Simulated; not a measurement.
Pb (fcc (Cu type), space group No. 225) is relaxed with PBE (plane waves, PAW). What lattice parameters of the conventional cell result?

a = 5.041 Å.

Measured, for comparison: a (Å) 4.902 [static lattice; 0 K; as given in Gábor I. Csonka, John P. Perdew, Adrienn Ruzsinszky et al., Physical Review B (2009), arXiv:0903.4037] against 5.041. The calculation is for a static lattice.

Space group Fm-3m (fcc (Cu type)). Symmetry was held in the PBE relaxation. Scalar-relativistic: spin–orbit coupling is off unless named, which matters more the heavier the elements.

Potentials: the earlier of the program's two PAW sets.
